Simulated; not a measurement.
**CHB (triplet): correlated methods under varied settings at distance B1–C2 = 2.926 Å**

Aim: run CHB (triplet) at one geometry under a spread of methods and options, and see what each costs and gives.

Method: the settings change from run to run; program: unnamed code, Gaussian basis.

25 further runs of the same task are left out: 2 for a mislabelled method, 1 for a known fault of the program, 18 that didn't finish, 4 set aside as unsound or not needed.

**1. The system**

The geometry derives from a PBE0/def2-TZVP stationary point (not a proven minimum). One bond is set to the value named and the two fragments are kept rigid.

3 atoms, charge 0, spin multiplicity 3.

Atoms are counted from 1 here; the program's logs count them from 0.

Bond lengths: C2–H3 1.071 Å.

Coordinates:

```
B     0.0000    0.0000    2.3076
C     0.0000    0.0000   -0.6184
H     0.0000    0.0000   -1.6892
```

**2. CASSCF(2,4)/6-31G**

Contents of in.yaml:

```yaml
crystal:
  periodic: [false, false, false]
  atoms:
    - {symbol: B, position_ang: [0.000000, 0.000000, 2.307601]}
    - {symbol: C, position_ang: [0.000000, 0.000000, -0.618399]}
    - {symbol: H, position_ang: [0.000000, 0.000000, -1.689201]}
basis:
  gaussian: {orbitals: 6-31G}
magnetization: {spin_polarized: false, initial_magnetization: 2}
correlation: {active_space: {window: {electrons: 2, orbitals: 4}}}
```

The run is started by

```
> dft run in.yaml --threads 1 --pin off --events-out ev --progress --plain --max-ram 2393MiB
```

What it wrote:

```text
Functional definition: HF
  name "HF"
  cite "Fock, Z. Phys. 61, 126 (1930) doi:10.1007/BF01340294"
  parent pbe
  exchange = exact_x
  correlation = 0
285 factors; integrals over basis functions are off by at most 3.0e-4 eV
mean field evaluation 1: about -1704.8136 eV, gradient 1.7e1 eV
mean field evaluation 2: about -1704.8135 eV, gradient 1.7e1 eV
mean field evaluation 4: about -1697.9757 eV, gradient 3.0e1 eV
mean field evaluation 8: about -1706.1758 eV, gradient 8.4e0 eV
mean field evaluation 16: about -1706.8488 eV, gradient 1.0e-2 eV
mean field evaluation 32: about -1708.1021 eV, gradient 2.1e-3 eV
mean field evaluation 64: about -1707.4221 eV, gradient 7.9e0 eV
mean field evaluation 96: about -1708.0995 eV, gradient 5.7e-2 eV
mean field evaluation 128: about -1707.8391 eV, gradient 1.1e0 eV
mean field evaluation 160: about -1708.0958 eV, gradient 8.9e-1 eV
mean field evaluation 192: about -1706.8338 eV, gradient 9.3e-1 eV
mean field -1708.09956906 eV, -62.7715013714 hartree, gradient 3.0e-6 eV, S^2 2.000000; 18 other end points of the search recorded, 0 dependent functions left out
reference -1708.09956906 eV, -62.7715013714 hartree; 7, 5 occupied and 13, 15 virtual orbitals, 285 factors
state -1708.15591803 eV, -62.7735721579 hartree
Total energy: -1708.15591803 eV, -62.7735721579 hartree
```

Run time: 0.63 s. Hardware: 1 thread of Arm Neoverse V2, shared host.

From the report: 16 determinants; active occupations 0.63, 0.63, 0.37, 0.37.

**3. HF/6-31G**

Changes to in.yaml since step 2:

```diff
@@ -9,2 +9,3 @@
 magnetization: {spin_polarized: false, initial_magnetization: 2}
-correlation: {active_space: {window: {electrons: 2, orbitals: 4}}}
+hamiltonian: {xc: hf}
+output: {forces: true, orbitals: {seedname: orbitals}}
```

Same command.

What it wrote, shortened:

```text
Functional definition: HF
  name "HF"
  cite "Fock, Z. Phys. 61, 126 (1930) doi:10.1007/BF01340294"
  parent pbe
[...]
285 factors; integrals over basis functions are off by at most 3.0e-4 eV
[...]
mean field -1708.09956906 eV, -62.7715013714 hartree, gradient 9.3e-7 eV, S^2 2.000000; 7 other end points of the search recorded, 0 dependent functions left out
[...]
reference -1708.09956906 eV, -62.7715013714 hartree; 7, 5 occupied and 13, 15 virtual orbitals, 285 factors
Total energy: -1708.09956906 eV, -62.7715013714 hartree
Atom 0 at     0.000000     0.000000     2.307601 Å, force    -0.000000    -0.000000    -0.050987 eV/Å
Atom 1 at     0.000000     0.000000    -0.618399 Å, force     0.000000     0.000000     1.505782 eV/Å
Atom 2 at     0.000000     0.000000    -1.689201 Å, force    -0.000000     0.000000    -1.454796 eV/Å
Dipole moment:    -0.000000     0.000000    -0.527124 e Å
```

Wall time 0.24 s (1 thread of Arm Neoverse V2, shared host).

**4. MP2 on ROHF/6-31++G****

Changes to in.yaml since step 3:

```diff
@@ -7,5 +7,4 @@
 basis:
-  gaussian: {orbitals: 6-31G}
+  gaussian: {orbitals: "6-31++G**", fitting: {mean_field: def2-universal-jkfit}}
 magnetization: {spin_polarized: false, initial_magnetization: 2}
-hamiltonian: {xc: hf}
-output: {forces: true, orbitals: {seedname: orbitals}}
+correlation: {method: mp2, electrons: valence}
```

The command is unchanged.

What it wrote, shortened:

```text
Functional definition: HF
  name "HF"
  cite "Fock, Z. Phys. 61, 126 (1930) doi:10.1007/BF01340294"
  parent pbe
[...]
168 factors; integrals over basis functions are off by at most 2.0e-1 eV
[...]
mean field -1708.67514903 eV, -62.7926535453 hartree, gradient 3.0e-6 eV, S^2 2.000000; 21 other end points of the search recorded, 0 dependent functions left out
unrestricted determinant -1709.28125461 eV, -62.8149275145 hartree, S^2 2.8633
2 core orbitals not correlated: weight in the atoms' cores, before any rotation towards them, 1.000 or more for the frozen orbitals, at most 0.000 for the correlated occupied ones
reference -1708.67514903 eV, -62.7926535453 hartree; 5, 3 occupied and 37, 39 virtual orbitals, 168 factors
second order -3.33030141 eV of doubles, -0.10737049 eV of singles
Total energy: -1712.11282094 eV, -62.9189856576 hartree
```

It took 0.6 s on 1 thread of Arm Neoverse V2, shared host.

**5. CCSDT(Q) on ROHF/6-31G**

Changes to in.yaml since step 4:

```diff
@@ -7,4 +7,5 @@
 basis:
-  gaussian: {orbitals: "6-31++G**", fitting: {mean_field: def2-universal-jkfit}}
+  gaussian: {orbitals: 6-31G}
 magnetization: {spin_polarized: false, initial_magnetization: 2}
-correlation: {method: mp2, electrons: valence}
+correlation: {method: ccsdt_q, electrons: all}
+scf: {lower_state_search: off}
```

Launched as before.

What it wrote, shortened:

```text
Functional definition: HF
  name "HF"
  cite "Fock, Z. Phys. 61, 126 (1930) doi:10.1007/BF01340294"
  parent pbe
[...]
440 factors; integrals over basis functions are off by at most 9.2e-8 eV
[...]
mean field -1706.84884653 eV, -62.7255381663 hartree, gradient 6.5e-7 eV, S^2 2.000000; 0 other end points of the search recorded, 0 dependent functions left out
reference -1706.84884653 eV, -62.7255381663 hartree; 7, 5 occupied and 13, 15 virtual orbitals, 440 factors
second order -2.79893652 eV of doubles, -0.15684346 eV of singles
cycle   1  -3.60414206 eV  change   -6.4e-1 eV  update   1.9e-1
[...]
cycle  35  -4.84836196 eV  change    1.5e-7 eV  update   6.3e-7
perturbative correction -0.09231994 eV, -0.0033926951 hartree
Total energy: -1711.78952843 eV, -62.9071048771 hartree
Checks for a lower state left out: stability, starts, cluster_reference, orbital_swaps, neighbouring_geometries, increment
```

Wall time 3.7 s (1 thread of Arm Neoverse V2, shared host).

From the report: correlation -4.9407 eV; T1 0.097; largest double amplitude 0.26.

**6. CCSD(T) on ROHF/aug-cc-pVDZ**

Changes to in.yaml since step 5:

```diff
@@ -7,5 +7,5 @@
 basis:
-  gaussian: {orbitals: 6-31G}
+  gaussian: {orbitals: aug-cc-pVDZ}
 magnetization: {spin_polarized: false, initial_magnetization: 2}
-correlation: {method: ccsdt_q, electrons: all}
-scf: {lower_state_search: off}
+correlation: {method: ccsd_t, electrons: outside_noble_gas}
+accuracy: high
```

Same command.

What it wrote, shortened:

```text
Functional definition: HF
  name "HF"
  cite "Fock, Z. Phys. 61, 126 (1930) doi:10.1007/BF01340294"
  parent pbe
[...]
975 factors; integrals over basis functions are off by at most 3.0e-9 eV
[...]
mean field -1708.84341775 eV, -62.7988373067 hartree, gradient 1.1e-8 eV, S^2 2.000000; 21 other end points of the search recorded, 0 dependent functions left out
[...]
determinant -1708.84341775 eV, -62.7988373067 hartree, with singles and doubles -1713.72459526 eV, -62.9782172714 hartree
determinant -1708.77060735 eV, -62.7961615738 hartree, with singles and doubles -1713.61709410 eV, -62.9742666769 hartree
determinant -1708.34037639 eV, -62.7803508777 hartree, with singles and doubles -1713.26332695 eV, -62.9612659738 hartree
determinant -1707.64401666 eV, -62.7547601295 hartree, with singles and doubles -1713.54252517 eV, -62.9715263191 hartree
[...]
determinant -1707.59233635 eV, -62.7528609132 hartree, with singles and doubles -1713.44767086 eV, -62.9680404876 hartree
determinant -1706.46384445 eV, -62.7113896007 hartree, with singles and doubles -1713.60735915 eV, -62.9739089241 hartree
determinant -1706.46384445 eV, -62.7113896007 hartree, with singles and doubles -1713.60180137 eV, -62.9737046794 hartree
unrestricted determinant -1709.42589792 eV, -62.8202430582 hartree, S^2 2.8689
2 core orbitals not correlated: weight in the atoms' cores, before any rotation towards them, 1.000 or more for the frozen orbitals, at most 0.000 for the correlated occupied ones
reference -1707.64401666 eV, -62.7547601295 hartree; 5, 3 occupied and 48, 50 virtual orbitals, 975 factors
second order -4.37144311 eV of doubles, -0.14388692 eV of singles
cycle   1  -5.90498970 eV  change   -1.9e-6 eV  update   2.8e-6
[...]
cycle  25  -5.90499246 eV  change   4.4e-10 eV  update  5.1e-10
perturbative correction -0.42580264 eV, -0.0156479582 hartree
Total energy: -1713.97481176 eV, -62.9874125583 hartree
```

Run time: 27 s. Hardware: 1 thread of Arm Neoverse V2, shared host; peak memory 0.26 GiB.

From the report: correlation -6.3308 eV; T1 0.104; largest double amplitude 0.12.

**7. All runs side by side**

Where basis and cores are those of an earlier FCI/6-31G run (-1711.6857 eV), and the state is the same kind, the miss against it is given.

```tsv
level	correlated	functions	energy (eV)	from FCI (meV)	time
CASSCF(2,4)/6-31G		20	-1708.1559	3529.8	0.63 s
HF/6-31G		20	-1708.0996	3586.2	0.24 s
MP2 on ROHF/6-31++G**	valence	44	-1712.1128		0.6 s
CCSDT(Q) on ROHF/6-31G	all	20	-1711.7895		3.7 s
CCSD(T) on ROHF/aug-cc-pVDZ	outside noble gas	55	-1713.9748		27 s
```

**8. What came out**

| quantity | value |
| --- | --- |
| runs | 5 |
| quickest | HF/6-31G, 0.24 s |
| slowest | CCSD(T) on ROHF/aug-cc-pVDZ, 27 s |

**Reading.** Total energies in different bases, with other cores or another treatment of relativity can't be set against each other. CCSD(T) on ROHF/aug-cc-pVDZ took 111 times as long as HF/6-31G; the jobs differ in more than the method. Hartree-Fock, CASSCF and CASCI lack dynamic correlation by design.
